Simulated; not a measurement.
# CH₂B (doublet): from Hartree-Fock to the top rungs at scale of all distances = 1.277, cc-pVDZ, part 2 of 2

Gaussian basis; cc-pVDZ, core rule «outside noble gas», up to 2 orbitals frozen.

### 9 CASSCF and MRCISD+Q, 3 electrons in 3 orbitals

in.yaml reads:

```yaml
crystal:
  periodic: [false, false, false]
  atoms:
    - {symbol: B, position_ang: [0.000000, 0.000000, 1.055442]}
    - {symbol: C, position_ang: [0.000000, 0.000000, -0.709174]}
    - {symbol: H, position_ang: [0.000000, -1.181427, -1.434957]}
    - {symbol: H, position_ang: [0.000000, 1.181427, -1.434957]}
basis:
  gaussian: {orbitals: cc-pVDZ}
magnetization: {spin_polarized: false, initial_magnetization: 1}
correlation: {method: fic_mrcisd_q, electrons: outside_noble_gas, active_space: {window: {electrons: 3, orbitals: 3}}}
```

Run with:

```bash
$ dft run in.yaml --threads 1 --pin off --events-out ev --progress --plain --max-ram 2393MiB
```

The program printed (excerpt; [...] marks lines left out):

```text
Functional definition: HF
  name "HF"
  cite "Fock, Z. Phys. 61, 126 (1930) doi:10.1007/BF01340294"
  parent pbe
[...]
354 factors; integrals over basis functions are off by at most 9.7e-4 eV
[...]
mean field -1727.26378587 eV, -63.4757733493 hartree, gradient 2.4e-6 eV, S^2 0.750000; 7 other end points of the search recorded, 0 dependent functions left out
reference -1727.26378587 eV, -63.4757733493 hartree; 7, 6 occupied and 31, 32 virtual orbitals, 354 factors
state -1727.95668142 eV, -63.5012367911 hartree
contracted CI cycle   1: correlation 0.00000000 eV, 0.0000000000 hartree, residual 1.71e1 eV
contracted CI cycle   2: correlation -4.82994329 eV, -0.1774971420 hartree, residual 3.30e0 eV
contracted CI cycle   3: correlation -5.05604226 eV, -0.1858061260 hartree, residual 1.07e0 eV
contracted CI cycle   4: correlation -5.08079067 eV, -0.1867156133 hartree, residual 3.37e-1 eV
[...]
contracted CI cycle   4: correlation -5.18421527 eV, -0.1905163971 hartree, residual 4.23e-1 eV
contracted CI cycle   5: correlation -5.18858968 eV, -0.1906771538 hartree, residual 1.93e-1 eV
contracted CI cycle   6: correlation -5.18959562 eV, -0.1907141215 hartree, residual 8.10e-2 eV
contracted CI cycle   7: correlation -5.18975074 eV, -0.1907198218 hartree, residual 2.80e-2 eV
contracted CI cycle   8: correlation -5.18976825 eV, -0.1907204655 hartree, residual 1.05e-2 eV
contracted CI cycle   9: correlation -5.18977075 eV, -0.1907205574 hartree, residual 4.11e-3 eV
contracted CI cycle  10: correlation -5.18977112 eV, -0.1907205710 hartree, residual 1.58e-3 eV
contracted CI cycle  11: correlation -5.18977118 eV, -0.1907205731 hartree, residual 6.45e-4 eV
state -1727.84458233 eV, -63.4971172256 hartree; corrected -1733.61560836 eV, -63.7091985204 hartree
state -1727.95668142 eV, -63.5012367911 hartree; corrected -1733.64996762 eV, -63.7104611999 hartree
Total energy: -1733.64996762 eV, -63.7104611999 hartree
```

Run time: 1.4 s. Hardware: 1 thread of Arm Neoverse V1, shared host.

From the report: 5 determinants; active occupations 1.95, 1.00, 0.05.

### 10 CASSCF and NEVPT2, 3 electrons in 3 orbitals

in.yaml: that of step 9 with these lines changed.

```diff
@@ -10,2 +10,2 @@
 magnetization: {spin_polarized: false, initial_magnetization: 1}
-correlation: {method: fic_mrcisd_q, electrons: outside_noble_gas, active_space: {window: {electrons: 3, orbitals: 3}}}
+correlation: {method: sc_nevpt2, electrons: outside_noble_gas, active_space: {window: {electrons: 3, orbitals: 3}}}
```

Launched as before.

The program printed (excerpt; [...] marks lines left out):

```text
Functional definition: HF
  name "HF"
  cite "Fock, Z. Phys. 61, 126 (1930) doi:10.1007/BF01340294"
  parent pbe
[...]
354 factors; integrals over basis functions are off by at most 9.7e-4 eV
[...]
mean field -1727.26378587 eV, -63.4757733493 hartree, gradient 2.4e-6 eV, S^2 0.750000; 7 other end points of the search recorded, 0 dependent functions left out
reference -1727.26378587 eV, -63.4757733493 hartree; 7, 6 occupied and 31, 32 virtual orbitals, 354 factors
state -1727.95668142 eV, -63.5012367911 hartree
state -1727.95668142 eV, -63.5012367911 hartree; corrected -1732.33652594 eV, -63.6621931086 hartree
state -1727.84458233 eV, -63.4971172256 hartree
state -1727.84458233 eV, -63.4971172256 hartree; corrected -1732.35607882 eV, -63.6629116634 hartree
state -1727.84458233 eV, -63.4971172256 hartree; corrected -1732.35607882 eV, -63.6629116634 hartree
the orbitals are reached from a further start. From the first start the search ends at -1727.95666726 eV, -63.5012362706 hartree
WARN: the results are in doubt because another end's mean lies 0.112 eV lower, and its corrected mean 0.020 eV higher
Total energy: -1732.35607882 eV, -63.6629116634 hartree
In doubt: another end's mean lies 0.112 eV lower, and its corrected mean 0.020 eV higher
```

Wall time 0.99 s (1 thread of Arm Neoverse V1, shared host).

From the report: 2 determinants; active occupations 1.91, 1.00, 0.09. Mind the lines of doubt at the end of the log.

### 11 CASSCF and MRCISD+Q, 9 electrons in 10 orbitals

in.yaml: that of step 10 with these lines changed.

```diff
@@ -10,2 +10,2 @@
 magnetization: {spin_polarized: false, initial_magnetization: 1}
-correlation: {method: sc_nevpt2, electrons: outside_noble_gas, active_space: {window: {electrons: 3, orbitals: 3}}}
+correlation: {method: fic_mrcisd_q, electrons: outside_noble_gas, active_space: {window: {electrons: 9, orbitals: 10}, shells: [{species: B, l: s, shell: 2}, {species: B, l: p, shell: 2}, {species: C, l: s, shell: 2}, {species: C, l: p, shell: 2}, {species: H, l: s, shell: 1}]}}
```

The command is unchanged.

The program printed (excerpt; [...] marks lines left out):

```text
Functional definition: HF
  name "HF"
  cite "Fock, Z. Phys. 61, 126 (1930) doi:10.1007/BF01340294"
  parent pbe
[...]
703 factors; integrals over basis functions are off by at most 2.0e-7 eV
[...]
mean field -1727.26378909 eV, -63.4757734675 hartree, gradient 2.4e-6 eV, S^2 0.750000; 7 other end points of the search recorded, 0 dependent functions left out
reference -1727.26378909 eV, -63.4757734675 hartree; 7, 6 occupied and 31, 32 virtual orbitals, 703 factors
state -1730.68447342 eV, -63.6014812982 hartree
contracted CI cycle   1: correlation 0.00000000 eV, 0.0000000000 hartree, residual 1.36e1 eV
contracted CI cycle   2: correlation -2.73753812 eV, -0.1006026703 hartree, residual 2.73e0 eV
contracted CI cycle   3: correlation -2.84245431 eV, -0.1044582692 hartree, residual 5.25e-1 eV
contracted CI cycle   4: correlation -2.84656105 eV, -0.1046091893 hartree, residual 1.21e-1 eV
contracted CI cycle   5: correlation -2.84677074 eV, -0.1046168952 hartree, residual 2.85e-2 eV
contracted CI cycle   6: correlation -2.84678198 eV, -0.1046173082 hartree, residual 6.33e-3 eV
contracted CI cycle   7: correlation -2.84678256 eV, -0.1046173294 hartree, residual 1.43e-3 eV
state -1730.68447342 eV, -63.6014812982 hartree; corrected -1733.67425387 eV, -63.7113537032 hartree
Total energy: -1733.67425387 eV, -63.7113537032 hartree
Checks for a lower state left out: starts, orbital_swaps
```

Wall time 9.5 s (1 thread of Arm Neoverse V1, shared host); peak memory 0.54 GiB.

From the report: 13,132 determinants; active occupations 1.97, 1.95, 1.95, 1.87, 1.00, 0.08, 0.06, 0.06, 0.04, 0.03.

### 12 CASSCF and NEVPT2, 9 electrons in 10 orbitals

in.yaml reads:

```yaml
crystal:
  periodic: [false, false, false]
  atoms:
    - {symbol: B, position_ang: [0.000000, 0.000000, 1.055442]}
    - {symbol: C, position_ang: [0.000000, 0.000000, -0.709174]}
    - {symbol: H, position_ang: [0.000000, -1.181427, -1.434957]}
    - {symbol: H, position_ang: [0.000000, 1.181427, -1.434957]}
basis:
  gaussian: {orbitals: cc-pVDZ}
magnetization: {spin_polarized: false, initial_magnetization: 1}
correlation: {method: sc_nevpt2, electrons: outside_noble_gas, active_space: {window: {electrons: 9, orbitals: 10}, shells: [{species: B, l: s, shell: 2}, {species: B, l: p, shell: 2}, {species: C, l: s, shell: 2}, {species: C, l: p, shell: 2}, {species: H, l: s, shell: 1}]}}
```

Launched as before.

The program printed (excerpt; [...] marks lines left out):

```text
Functional definition: HF
  name "HF"
  cite "Fock, Z. Phys. 61, 126 (1930) doi:10.1007/BF01340294"
  parent pbe
[...]
703 factors; integrals over basis functions are off by at most 2.0e-7 eV
[...]
mean field -1727.26378909 eV, -63.4757734675 hartree, gradient 2.4e-6 eV, S^2 0.750000; 7 other end points of the search recorded, 0 dependent functions left out
reference -1727.26378909 eV, -63.4757734675 hartree; 7, 6 occupied and 31, 32 virtual orbitals, 703 factors
state -1730.68447342 eV, -63.6014812982 hartree
state -1730.68447342 eV, -63.6014812982 hartree; corrected -1732.98441088 eV, -63.6860024410 hartree
Total energy: -1732.98441088 eV, -63.6860024410 hartree
Checks for a lower state left out: starts, orbital_swaps
```

It took 6.5 s on 1 thread of Arm Neoverse V1, shared host.

From the report: 13,132 determinants; active occupations 1.97, 1.95, 1.95, 1.87, 1.00, 0.08, 0.06, 0.06, 0.04, 0.03.

### 13 How many determinants matter

Natural occupations of the CASSCF valence state about the gap (report; correlated orbitals 1 to 10): 1.972, 1.951, 1.946, 1.867, 0.996, 0.079, 0.058, 0.057, 0.044, 0.031. The count of effectively unpaired electrons, Σ n²(2 − n)², is 1.14; a single determinant of this spin has 1.

### 14 Misses and costs

The yardstick is UCCSDT(Q), where the cluster series has nearly closed. Rows without a time come out of other runs: HF, MP2 and CCSD of CCSD(T), CCSDT of CCSDT(Q), CASSCF and MRCISD of the multireference runs.

Differences are taken before rounding.

| method | energy from the lowest RHF (kcal/mol) | from UCCSDT(Q) (kcal/mol) | time |
| --- | --- | --- | --- |
| RHF | 0.00 | +148.40 |  |
| UHF | -5.13 | +143.26 |  |
| RMP2 | -115.60 | +32.80 |  |
| UMP2 | -111.21 | +37.19 |  |
| CISD | -130.15 | +18.25 | 1.4 s |
| RCCSD | -142.45 | +5.94 |  |
| UCCSD | -142.33 | +6.07 |  |
| RCCSD(T) | -147.20 | +1.20 | 1.7 s |
| UCCSD(T) | -147.04 | +1.35 | 3.2 s |
| BCCD(T) | -147.23 | +1.17 | 1.8 s |
| RCCSDT | -148.08 | +0.32 |  |
| UCCSDT | -148.06 | +0.34 |  |
| RCCSDT(Q) | -148.39 | +0.01 | 12 s |
| UCCSDT(Q) | -148.40 | 0 | 18 s |
| CASSCF pair | -15.98 | +132.42 |  |
| MRCISD pair | -133.21 | +15.19 |  |
| MRCISD+Q pair | -147.27 | +1.13 | 1.4 s |
| CASSCF valence | -78.88 | +69.51 |  |
| NEVPT2 valence | -131.92 | +16.48 | 6.5 s |
| MRCISD valence | -144.53 | +3.86 |  |
| MRCISD+Q valence | -147.83 | +0.57 | 9.5 s |

Among the levels timed on like hardware and quicker than the yardstick, those that no quicker one beats, quickest first: MRCISD+Q pair (1.4 s, +1.13 kcal/mol); MRCISD+Q valence (9.5 s, +0.57 kcal/mol); RCCSDT(Q) (12 s, +0.01 kcal/mol).

Not comparable, so not listed: CASSCF and NEVPT2, 3 electrons in 3 orbitals (they don't share determinant, frozen orbitals or solution with the rows shown, or repeat one).

### 15 What came out

What follows sums up all 2 parts.

| quantity | value |
| --- | --- |
| UCCSDT(Q) below the RHF energy | -6.4351 eV |
| RMP2 from UCCSDT(Q) | +32.80 kcal/mol |
| UMP2 from UCCSDT(Q) | +37.19 kcal/mol |
| RCCSD from UCCSDT(Q) | +5.94 kcal/mol |
| RCCSD(T) from UCCSDT(Q) | +1.20 kcal/mol |
| UCCSD(T) from UCCSDT(Q) | +1.35 kcal/mol |
| RCCSDT(Q) from UCCSDT(Q) | +0.01 kcal/mol |
| MRCISD+Q pair from UCCSDT(Q) | +1.13 kcal/mol |
| NEVPT2 valence from UCCSDT(Q) | +16.48 kcal/mol |
| MRCISD+Q valence from UCCSDT(Q) | +0.57 kcal/mol |
| levels within 1 kcal/mol (43 meV) | RCCSDT, UCCSDT, RCCSDT(Q), MRCISD+Q valence |
| T1 diagnostic | 0.023 |
| effectively unpaired electrons | 1.14 |

RCCSD(T) lands +1.20 kcal/mol from the yardstick (0.8 % of the correlation energy). One determinant dominates. Of the multireference levels listed MRCISD+Q valence comes nearest in total energy (+0.57 kcal/mol), which doesn't show that its space is the better one. These misses are within one basis, not against nature; the frozen cores of restricted and unrestricted runs differ, which can shift their rows.

RCCSDT(Q) reaches 0.01 kcal/mol from the reference in 12 s, where UCCSDT(Q) took 18 s; the quickest level in the cost chart, MRCISD+Q pair, takes 1.4 s and misses by 1.13 kcal/mol.
